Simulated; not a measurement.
# SiCP (doublet): PBE, r2SCAN, PBE0, B3LYP, wB97M-V, B2PLYP, RPA-PBE over vertical spin and charge gaps, cc-pVTZ, part 2 of 3

Gaussian basis; cc-pVTZ, all electrons in the functionals, frozen cores in the correlation of double hybrids and RPA.

## Step 13: PBE0, charge 1, triplet

File in.yaml:

```yaml
crystal:
  periodic: [false, false, false]
  atoms:
    - {symbol: P, position_ang: [0.000000, 0.000000, -1.637933]}
    - {symbol: C, position_ang: [0.000000, 0.000000, -0.058233]}
    - {symbol: Si, position_ang: [0.000000, 0.000000, 1.696167]}
basis:
  gaussian: {orbitals: cc-pVTZ}
total_charge: 1
magnetization: {spin_polarized: true, initial_magnetization: 2}
hamiltonian: {xc: {name: PBE0}}
output: {orbitals: {seedname: orbitals}}
```

Command:

```console
$ dft run in.yaml --threads 2 --pin off --events-out ev --progress --plain --max-ram 24576MiB --backend cuda --devices 0, --max-vram 18GiB
```

Log, cut to the lines that bear on the results:

```text
Functional definition: PBE0
  name "PBE0"
  cite "Adamo & Barone, J. Chem. Phys. 110, 6158 (1999) doi:10.1063/1.478522"
  cite "Perdew, Burke & Ernzerhof, Phys. Rev. Lett. 77, 3865 (1996) doi:10.1103/PhysRevLett.77.3865"
  parent pbe
[...]
741 factors; their error is unknown
[...]
mean field -18182.74506977 eV, -668.2035566067 hartree, gradient 8.2e-6 eV, S^2 2.037400; 4 other end points of the search recorded, 0 dependent functions left out
reference -18182.74509403 eV, -668.2035574983 hartree; 18, 16 occupied and 80, 82 virtual orbitals, 741 factors
Total energy: -18182.74509403 eV, -668.2035574983 hartree
```

Run time: 8.5 s. Hardware: 1 × H100 (card shared with other runs) with 2 threads of AMD EPYC 7R13, shared host; peak host memory 0.77 GiB.

From the report: ⟨S²⟩ of the determinant 2.037 (pure triplet: 2.00).

From charge 0, doublet: +230.2 kcal/mol.

The fields below are evaluated on a grid from the run's orbitals.

Frontier orbitals at PBE0/cc-pVTZ (alpha spin), with the share of their density that lies nearest to each atom:

| orbital | energy (eV) | lies on |
| --- | --- | --- |
| HOMO-1 | -14.53 | C2 58 %; P1 29 %; Si3 13 % |
| HOMO | -11.85 | Si3 60 %; P1 33 %; C2 7 % |
| LUMO | -9.93 | Si3 59 %; P1 33 %; C2 7 % |

ELF in a plane through or near 3 of the atoms.

Values, 10 rows by 14 columns:
```
0.00 0.00 0.00 0.01 0.02 0.01 0.00 0.00 0.01 0.05 0.08 0.03 0.00 0.00
0.00 0.00 0.07 0.31 0.37 0.18 0.09 0.06 0.11 0.45 0.71 0.51 0.09 0.00
0.00 0.01 0.44 0.75 0.75 0.45 0.31 0.22 0.32 0.76 0.94 0.87 0.38 0.00
0.00 0.11 0.84 0.94 0.90 0.71 0.72 0.65 0.67 0.75 0.93 0.93 0.66 0.02
0.00 0.30 0.92 0.83 0.28 0.39 0.79 0.51 0.79 0.28 0.19 0.81 0.65 0.03
0.00 0.34 0.93 0.68 0.69 0.32 0.58 0.27 0.76 0.60 0.54 0.69 0.63 0.04
0.00 0.21 0.90 0.95 0.42 0.62 0.82 0.73 0.77 0.27 0.44 0.90 0.67 0.03
0.00 0.04 0.70 0.89 0.87 0.62 0.53 0.43 0.50 0.82 0.96 0.93 0.57 0.01
0.00 0.01 0.29 0.63 0.65 0.36 0.22 0.15 0.24 0.68 0.90 0.79 0.27 0.00
0.00 0.00 0.01 0.07 0.12 0.06 0.02 0.02 0.04 0.19 0.34 0.16 0.01 0.00
```
The map spans 8.6 Å across and 5.2 Å up, centred on the molecule. Atoms in the plane (x, y in Å): P1 (-1.6, 0.0), C2 (-0.1, 0.0), Si3 (1.7, 0.0).

On the surface of density 0.002 e/bohr³ the electrostatic potential runs from 4.58 V near C2 to 7.94 V near Si3.

The spin density lies nearest to Si3 64 %; P1 22 %; C2 14 %.

## Step 14: B3LYP, charge 0, doublet

in.yaml: that of step 13 with these lines changed.

```diff
@@ -8,5 +8,3 @@
   gaussian: {orbitals: cc-pVTZ}
-total_charge: 1
-magnetization: {spin_polarized: true, initial_magnetization: 2}
-hamiltonian: {xc: {name: PBE0}}
-output: {orbitals: {seedname: orbitals}}
+magnetization: {spin_polarized: true, initial_magnetization: 1}
+hamiltonian: {xc: {name: B3LYP}}
```

The command is unchanged.

Log, cut to the lines that bear on the results:

```text
Functional definition: B3LYP
  name "B3LYP"
  cite "Stephens, Devlin, Chabalowski & Frisch, J. Phys. Chem. 98, 11623 (1994) doi:10.1021/j100096a001"
  cite "Becke, Phys. Rev. A 38, 3098 (1988) doi:10.1103/PhysRevA.38.3098"
  cite "Lee, Yang & Parr, Phys. Rev. B 37, 785 (1988) doi:10.1103/PhysRevB.37.785"
  cite "Vosko, Wilk & Nusair, Can. J. Phys. 58, 1200 (1980) doi:10.1139/p80-159"
[...]
716 factors; their error is unknown
[...]
mean field -18202.01027110 eV, -668.9115396972 hartree, gradient 1.8e-5 eV, S^2 0.769031; 2 other end points of the search recorded, 0 dependent functions left out
reference -18202.01045739 eV, -668.9115465432 hartree; 18, 17 occupied and 80, 81 virtual orbitals, 716 factors
Total energy: -18202.01045739 eV, -668.9115465432 hartree
```

It took 5.5 s on 1 × H100 (card shared with other runs) with 2 threads of AMD EPYC 7R13, shared host; peak host memory 0.76 GiB.

From the report: ⟨S²⟩ of the determinant 0.769 (pure doublet: 0.75).

## Step 15: B3LYP, charge 0, quartet

in.yaml: that of step 14 with these lines changed.

```diff
@@ -8,3 +8,3 @@
   gaussian: {orbitals: cc-pVTZ}
-magnetization: {spin_polarized: true, initial_magnetization: 1}
+magnetization: {spin_polarized: true, initial_magnetization: 3}
 hamiltonian: {xc: {name: B3LYP}}
```

Launched as before.

Log, cut to the lines that bear on the results:

```text
Functional definition: B3LYP
  name "B3LYP"
  cite "Stephens, Devlin, Chabalowski & Frisch, J. Phys. Chem. 98, 11623 (1994) doi:10.1021/j100096a001"
  cite "Becke, Phys. Rev. A 38, 3098 (1988) doi:10.1103/PhysRevA.38.3098"
  cite "Lee, Yang & Parr, Phys. Rev. B 37, 785 (1988) doi:10.1103/PhysRevB.37.785"
  cite "Vosko, Wilk & Nusair, Can. J. Phys. 58, 1200 (1980) doi:10.1139/p80-159"
[...]
716 factors; their error is unknown
[...]
mean field -18199.70282068 eV, -668.8267424582 hartree, gradient 2.0e-5 eV, S^2 3.799216; 1 other end points of the search recorded, 0 dependent functions left out
reference -18199.70301095 eV, -668.8267494506 hartree; 19, 16 occupied and 79, 82 virtual orbitals, 716 factors
Total energy: -18199.70301095 eV, -668.8267494506 hartree
```

Wall time 3.8 s (1 × H100 (card shared with other runs) with 2 threads of AMD EPYC 7R13, shared host); peak host memory 0.76 GiB.

From the report: ⟨S²⟩ of the determinant 3.799 (pure quartet: 3.75).

From charge 0, doublet: +53.2 kcal/mol.

## Step 16: B3LYP, charge 1, singlet

in.yaml: that of step 15 with these lines changed.

```diff
@@ -8,3 +8,4 @@
   gaussian: {orbitals: cc-pVTZ}
-magnetization: {spin_polarized: true, initial_magnetization: 3}
+total_charge: 1
+magnetization: {spin_polarized: true, initial_magnetization: 0}
 hamiltonian: {xc: {name: B3LYP}}
```

Command:

```console
$ dft run in.yaml --threads 1 --pin off --events-out ev --progress --plain --max-ram 4096MiB --backend cpu
```

Log, cut to the lines that bear on the results:

```text
Functional definition: B3LYP
  name "B3LYP"
  cite "Stephens, Devlin, Chabalowski & Frisch, J. Phys. Chem. 98, 11623 (1994) doi:10.1021/j100096a001"
  cite "Becke, Phys. Rev. A 38, 3098 (1988) doi:10.1103/PhysRevA.38.3098"
  cite "Lee, Yang & Parr, Phys. Rev. B 37, 785 (1988) doi:10.1103/PhysRevB.37.785"
  cite "Vosko, Wilk & Nusair, Can. J. Phys. 58, 1200 (1980) doi:10.1139/p80-159"
[...]
716 factors; their error is unknown
[...]
mean field -18194.62852105 eV, -668.6402653865 hartree, gradient 5.8e-5 eV, S^2 0.000000; 1 other end points of the search recorded, 0 dependent functions left out
reference -18194.62872576 eV, -668.6402729094 hartree; 17, 17 occupied and 81, 81 virtual orbitals, 716 factors
Total energy: -18194.62872576 eV, -668.6402729094 hartree
```

It took 2.6 s on 1 thread of AMD EPYC 7R13, shared host.

From the report: ⟨S²⟩ of the determinant 0.000 (pure singlet: 0.00).

From charge 0, doublet: +170.2 kcal/mol.

## Step 17: B3LYP, charge 1, triplet

in.yaml: that of step 16 with these lines changed.

```diff
@@ -9,3 +9,3 @@
 total_charge: 1
-magnetization: {spin_polarized: true, initial_magnetization: 0}
+magnetization: {spin_polarized: true, initial_magnetization: 2}
 hamiltonian: {xc: {name: B3LYP}}
```

Command:

```console
$ dft run in.yaml --threads 2 --pin off --events-out ev --progress --plain --max-ram 24576MiB --backend cuda --devices 0, --max-vram 18GiB
```

Log, cut to the lines that bear on the results:

```text
Functional definition: B3LYP
  name "B3LYP"
  cite "Stephens, Devlin, Chabalowski & Frisch, J. Phys. Chem. 98, 11623 (1994) doi:10.1021/j100096a001"
  cite "Becke, Phys. Rev. A 38, 3098 (1988) doi:10.1103/PhysRevA.38.3098"
  cite "Lee, Yang & Parr, Phys. Rev. B 37, 785 (1988) doi:10.1103/PhysRevB.37.785"
  cite "Vosko, Wilk & Nusair, Can. J. Phys. 58, 1200 (1980) doi:10.1139/p80-159"
[...]
716 factors; their error is unknown
[...]
mean field -18191.99512642 eV, -668.5434899186 hartree, gradient 4.2e-6 eV, S^2 2.007501; 8 other end points of the search recorded, 0 dependent functions left out
reference -18191.99533124 eV, -668.5434974458 hartree; 18, 16 occupied and 80, 82 virtual orbitals, 716 factors
Total energy: -18191.99533124 eV, -668.5434974458 hartree
```

Run time: 8.5 s. Hardware: 1 × H100 (card shared with other runs) with 2 threads of AMD EPYC 7R13, shared host; peak host memory 0.77 GiB.

From the report: ⟨S²⟩ of the determinant 2.008 (pure triplet: 2.00).

From charge 0, doublet: +231.0 kcal/mol.

## Step 18: wB97M-V, charge 0, doublet

in.yaml: that of step 17 with these lines changed.

```diff
@@ -8,4 +8,4 @@
   gaussian: {orbitals: cc-pVTZ}
-total_charge: 1
-magnetization: {spin_polarized: true, initial_magnetization: 2}
-hamiltonian: {xc: {name: B3LYP}}
+magnetization: {spin_polarized: true, initial_magnetization: 1}
+hamiltonian: {xc: {name: wB97M-V}}
+output: {forces: true, orbitals: {seedname: orbitals}}
```

The command is unchanged.

Log:

```text
Functional definition: wB97M-V
  name "wB97M-V"
  cite "Mardirossian & Head-Gordon, J. Chem. Phys. 144, 214110 (2016) doi:10.1063/1.4952647"
  cite "Becke, J. Chem. Phys. 107, 8554 (1997) doi:10.1063/1.475007"
  cite "Vydrov & Van Voorhis, J. Chem. Phys. 133, 244103 (2010) doi:10.1063/1.3521275"
  # Of w^i u^j: cxij and so on, Table III.
  parameter omega = 0.3/bohr
  parameter cx = 0.15
  parameter cx01 = 1.007
  parameter cx10 = 0.259
  parameter css00 = 0.443
  parameter css04 = -1.437
  parameter css10 = -4.535
  parameter css20 = -3.390
  parameter css43 = 4.278
  parameter cos00 = 1.000
  parameter cos10 = 1.358
  parameter cos20 = 2.924
  parameter cos21 = -8.812
  parameter cos60 = -1.390
  parameter cos61 = 9.142
  parameter b = 6.0
  parameter c = 0.01
  gx(w, u) = 1 - cx + cx01*u + cx10*w
  gss(w, u) = css00 + css04*u^4 + css10*w + css20*w^2 + css43*w^4*u^3
  gos(w, u) = cos00 + cos10*w + (cos20 + cos21*u)*w^2 + (cos60 + cos61*u)*w^6
  exchange = spin_sum(e_x_unif_sr(omega)*gx(b97_w, b97_u_x)) + cx*exact_x_sr(omega) + exact_x_lr(omega)
  correlation = spin_sum(e_c_pw_mod_same_spin*gss(b97_w, b97_u_same))
      + integral(e_c_pw_mod_opposite_spin*gos(b97_w_opposite, b97_u_opposite)) + vv10(b, c)
713 factors; their error is unknown
136 factors; integrals over basis functions are off by at most 1.3e-4 eV
mean field evaluation 1: about -18194.9820 eV, gradient 3.1e1 eV
mean field evaluation 2: about -18192.5883 eV, gradient 3.5e1 eV
mean field evaluation 4: about -18199.5635 eV, gradient 1.8e0 eV
mean field evaluation 8: about -18199.6585 eV, gradient 1.3e-1 eV
mean field evaluation 16: about -18199.6590 eV, gradient 1.2e-3 eV
mean field -18199.65902333 eV, -668.8251329355 hartree, gradient 4.4e-5 eV, S^2 0.775250; 0 other end points of the search recorded, 0 dependent functions left out
the calculation of the forces begins
reference -18199.65905541 eV, -668.8251341144 hartree; 18, 17 occupied and 80, 81 virtual orbitals, 713 factors
Total energy: -18199.65905541 eV, -668.8251341144 hartree
Atom 0 at     0.000000     0.000000    -1.637933 Å, force    -0.000000     0.000000     0.182384 eV/Å
Atom 1 at     0.000000     0.000000    -0.058233 Å, force     0.000000    -0.000000    -0.234736 eV/Å
Atom 2 at     0.000000     0.000000     1.696167 Å, force    -0.000000     0.000000     0.052353 eV/Å
Dipole moment:    -0.000000     0.000000     0.054096 e Å
```

Wall time 6 s (1 × H100 (card shared with other runs) with 2 threads of AMD EPYC 7R13, shared host); peak host memory 0.82 GiB.

From the report: ⟨S²⟩ of the determinant 0.775 (pure doublet: 0.75).

## Step 19: wB97M-V, charge 0, quartet

in.yaml: that of step 18 with these lines changed.

```diff
@@ -8,3 +8,3 @@
   gaussian: {orbitals: cc-pVTZ}
-magnetization: {spin_polarized: true, initial_magnetization: 1}
+magnetization: {spin_polarized: true, initial_magnetization: 3}
 hamiltonian: {xc: {name: wB97M-V}}
```

Same command.

Log:

```text
Functional definition: wB97M-V
  name "wB97M-V"
  cite "Mardirossian & Head-Gordon, J. Chem. Phys. 144, 214110 (2016) doi:10.1063/1.4952647"
  cite "Becke, J. Chem. Phys. 107, 8554 (1997) doi:10.1063/1.475007"
  cite "Vydrov & Van Voorhis, J. Chem. Phys. 133, 244103 (2010) doi:10.1063/1.3521275"
  # Of w^i u^j: cxij and so on, Table III.
  parameter omega = 0.3/bohr
  parameter cx = 0.15
  parameter cx01 = 1.007
  parameter cx10 = 0.259
  parameter css00 = 0.443
  parameter css04 = -1.437
  parameter css10 = -4.535
  parameter css20 = -3.390
  parameter css43 = 4.278
  parameter cos00 = 1.000
  parameter cos10 = 1.358
  parameter cos20 = 2.924
  parameter cos21 = -8.812
  parameter cos60 = -1.390
  parameter cos61 = 9.142
  parameter b = 6.0
  parameter c = 0.01
  gx(w, u) = 1 - cx + cx01*u + cx10*w
  gss(w, u) = css00 + css04*u^4 + css10*w + css20*w^2 + css43*w^4*u^3
  gos(w, u) = cos00 + cos10*w + (cos20 + cos21*u)*w^2 + (cos60 + cos61*u)*w^6
  exchange = spin_sum(e_x_unif_sr(omega)*gx(b97_w, b97_u_x)) + cx*exact_x_sr(omega) + exact_x_lr(omega)
  correlation = spin_sum(e_c_pw_mod_same_spin*gss(b97_w, b97_u_same))
      + integral(e_c_pw_mod_opposite_spin*gos(b97_w_opposite, b97_u_opposite)) + vv10(b, c)
713 factors; their error is unknown
136 factors; integrals over basis functions are off by at most 1.3e-4 eV
mean field evaluation 1: about -18191.2857 eV, gradient 3.0e1 eV
mean field evaluation 2: about -18183.0320 eV, gradient 4.6e1 eV
mean field evaluation 4: about -18196.7307 eV, gradient 3.3e0 eV
mean field evaluation 8: about -18197.1004 eV, gradient 2.2e-1 eV
mean field evaluation 16: about -18197.1600 eV, gradient 1.0e-3 eV
mean field -18197.15995589 eV, -668.7332939009 hartree, gradient 3.6e-5 eV, S^2 3.818243; 1 other end points of the search recorded, 0 dependent functions left out
the calculation of the forces begins
reference -18197.15998678 eV, -668.7332950362 hartree; 19, 16 occupied and 79, 82 virtual orbitals, 713 factors
Total energy: -18197.15998678 eV, -668.7332950362 hartree
Atom 0 at     0.000000     0.000000    -1.637933 Å, force    -0.000000     0.000000     0.066433 eV/Å
Atom 1 at     0.000000     0.000000    -0.058233 Å, force     0.000000    -0.000000     0.550118 eV/Å
Atom 2 at     0.000000     0.000000     1.696167 Å, force    -0.000000     0.000000    -0.616551 eV/Å
Dipole moment:    -0.000000     0.000000     0.312991 e Å
```

Run time: 6.5 s. Hardware: 1 × H100 (card shared with other runs) with 2 threads of AMD EPYC 7R13, shared host; peak host memory 0.83 GiB.

From the report: ⟨S²⟩ of the determinant 3.818 (pure quartet: 3.75).

From charge 0, doublet: +57.6 kcal/mol.

## Step 20: wB97M-V, charge 1, singlet

in.yaml: that of step 19 with these lines changed.

```diff
@@ -8,3 +8,4 @@
   gaussian: {orbitals: cc-pVTZ}
-magnetization: {spin_polarized: true, initial_magnetization: 3}
+total_charge: 1
+magnetization: {spin_polarized: true, initial_magnetization: 0}
 hamiltonian: {xc: {name: wB97M-V}}
```

Command:

```console
$ dft run in.yaml --threads 1 --pin off --events-out ev --progress --plain --max-ram 4096MiB --backend cpu
```

Log, cut to the lines that bear on the results:

```text
Functional definition: wB97M-V
  name "wB97M-V"
  cite "Mardirossian & Head-Gordon, J. Chem. Phys. 144, 214110 (2016) doi:10.1063/1.4952647"
  cite "Becke, J. Chem. Phys. 107, 8554 (1997) doi:10.1063/1.475007"
  cite "Vydrov & Van Voorhis, J. Chem. Phys. 133, 244103 (2010) doi:10.1063/1.3521275"
  # Of w^i u^j: cxij and so on, Table III.
[...]
  gx(w, u) = 1 - cx + cx01*u + cx10*w
[...]
reference -18192.52669026 eV, -668.5630245296 hartree; 17, 17 occupied and 81, 81 virtual orbitals, 713 factors
Total energy: -18192.52669026 eV, -668.5630245296 hartree
Atom 0 at     0.000000     0.000000    -1.637933 Å, force     0.000000     0.000000     1.555866 eV/Å
Atom 1 at     0.000000     0.000000    -0.058233 Å, force     0.000000    -0.000000    -1.857976 eV/Å
Atom 2 at     0.000000     0.000000     1.696167 Å, force    -0.000000     0.000000     0.302110 eV/Å
Dipole moment:    -0.000000     0.000000     0.338717 e Å
```

It took 12 s on 1 thread of AMD EPYC 7R13, shared host; peak memory 0.3 GiB.

From the report: ⟨S²⟩ of the determinant 0.000 (pure singlet: 0.00).

From charge 0, doublet: +164.5 kcal/mol.

## Step 21: wB97M-V, charge 1, triplet

in.yaml: that of step 20 with these lines changed.

```diff
@@ -9,4 +9,4 @@
 total_charge: 1
-magnetization: {spin_polarized: true, initial_magnetization: 0}
+magnetization: {spin_polarized: true, initial_magnetization: 2}
 hamiltonian: {xc: {name: wB97M-V}}
-output: {forces: true, orbitals: {seedname: orbitals}}
+output: {orbitals: {seedname: orbitals}}
```

Command:

```console
$ dft run in.yaml --threads 2 --pin off --events-out ev --progress --plain --max-ram 24576MiB --backend cuda --devices 0, --max-vram 18GiB
```

Log, cut to the lines that bear on the results:

```text
Functional definition: wB97M-V
  name "wB97M-V"
  cite "Mardirossian & Head-Gordon, J. Chem. Phys. 144, 214110 (2016) doi:10.1063/1.4952647"
  cite "Becke, J. Chem. Phys. 107, 8554 (1997) doi:10.1063/1.475007"
  cite "Vydrov & Van Voorhis, J. Chem. Phys. 133, 244103 (2010) doi:10.1063/1.3521275"
  # Of w^i u^j: cxij and so on, Table III.
[...]
  gx(w, u) = 1 - cx + cx01*u + cx10*w
[...]
      + integral(e_c_pw_mod_opposite_spin*gos(b97_w_opposite, b97_u_opposite)) + vv10(b, c)
713 factors; their error is unknown
136 factors; integrals over basis functions are off by at most 1.3e-4 eV
[...]
mean field -18189.76775413 eV, -668.4616354968 hartree, gradient 9.4e-6 eV, S^2 2.003954; 4 other end points of the search recorded, 0 dependent functions left out
reference -18189.76778846 eV, -668.4616367583 hartree; 18, 16 occupied and 80, 82 virtual orbitals, 713 factors
Total energy: -18189.76778846 eV, -668.4616367583 hartree
```

It took 9 s on 1 × H100 (card shared with other runs) with 2 threads of AMD EPYC 7R13, shared host; peak host memory 0.84 GiB.

From the report: ⟨S²⟩ of the determinant 2.004 (pure triplet: 2.00).

From charge 0, doublet: +228.1 kcal/mol.

## Step 22: B2PLYP, charge 0, doublet

File in.yaml:

```yaml
crystal:
  periodic: [false, false, false]
  atoms:
    - {symbol: P, position_ang: [0.000000, 0.000000, -1.637933]}
    - {symbol: C, position_ang: [0.000000, 0.000000, -0.058233]}
    - {symbol: Si, position_ang: [0.000000, 0.000000, 1.696167]}
basis:
  gaussian: {orbitals: cc-pVTZ}
magnetization: {spin_polarized: true, initial_magnetization: 1}
hamiltonian: {xc: {name: B2PLYP}}
correlation: {electrons: outside_noble_gas}
```

The command is unchanged.

Log, cut to the lines that bear on the results:

```text
Functional definition: B2PLYP
  name "B2PLYP"
  cite "Grimme, J. Chem. Phys. 124, 034108 (2006) doi:10.1063/1.2148954"
  cite "Becke, Phys. Rev. A 38, 3098 (1988) doi:10.1103/PhysRevA.38.3098"
  cite "Lee, Yang & Parr, Phys. Rev. B 37, 785 (1988) doi:10.1103/PhysRevB.37.785"
[...]
588 factors; integrals over basis functions are off by at most 1.2e-3 eV
[...]
mean field -18190.21747124 eV, -668.4781622958 hartree, gradient 7.7e-6 eV, S^2 0.824719; 4 other end points of the search recorded, 0 dependent functions left out
11 core orbitals not correlated: weight in the atoms' cores, before any rotation towards them, 1.000 or more for the frozen orbitals, at most 0.000 for the correlated occupied ones
reference -18190.21759006 eV, -668.4781666623 hartree; 7, 6 occupied and 80, 81 virtual orbitals, 588 factors
second order -12.51475187 eV of doubles, -0.00000000 eV of singles
Total energy: -18193.59657306 eV, -668.6023419974 hartree
```

Wall time 5.5 s (1 × H100 (card shared with other runs) with 2 threads of AMD EPYC 7R13, shared host); peak host memory 0.74 GiB.

From the report: ⟨S²⟩ of the determinant 0.825 (pure doublet: 0.75).

## Step 23: B2PLYP, charge 0, quartet

in.yaml: that of step 22 with these lines changed.

```diff
@@ -8,3 +8,3 @@
   gaussian: {orbitals: cc-pVTZ}
-magnetization: {spin_polarized: true, initial_magnetization: 1}
+magnetization: {spin_polarized: true, initial_magnetization: 3}
 hamiltonian: {xc: {name: B2PLYP}}
```

Same command.

Log, cut to the lines that bear on the results:

```text
Functional definition: B2PLYP
  name "B2PLYP"
  cite "Grimme, J. Chem. Phys. 124, 034108 (2006) doi:10.1063/1.2148954"
  cite "Becke, Phys. Rev. A 38, 3098 (1988) doi:10.1103/PhysRevA.38.3098"
  cite "Lee, Yang & Parr, Phys. Rev. B 37, 785 (1988) doi:10.1103/PhysRevB.37.785"
[...]
588 factors; integrals over basis functions are off by at most 1.2e-3 eV
[...]
mean field -18188.08175873 eV, -668.3996763088 hartree, gradient 2.5e-6 eV, S^2 3.929640; 2 other end points of the search recorded, 0 dependent functions left out
11 core orbitals not correlated: weight in the atoms' cores, before any rotation towards them, 1.000 or more for the frozen orbitals, at most 0.000 for the correlated occupied ones
reference -18188.08188051 eV, -668.3996807841 hartree; 8, 5 occupied and 79, 82 virtual orbitals, 588 factors
second order -11.77208076 eV of doubles, -0.00000000 eV of singles
Total energy: -18191.26034232 eV, -668.5164871010 hartree
```

Wall time 12 s (1 × H100 (card shared with other runs) with 2 threads of AMD EPYC 7R13, shared host); peak host memory 0.75 GiB.

From the report: ⟨S²⟩ of the determinant 3.930 (pure quartet: 3.75).

From charge 0, doublet: +53.9 kcal/mol.

[end of part 2 of 3]
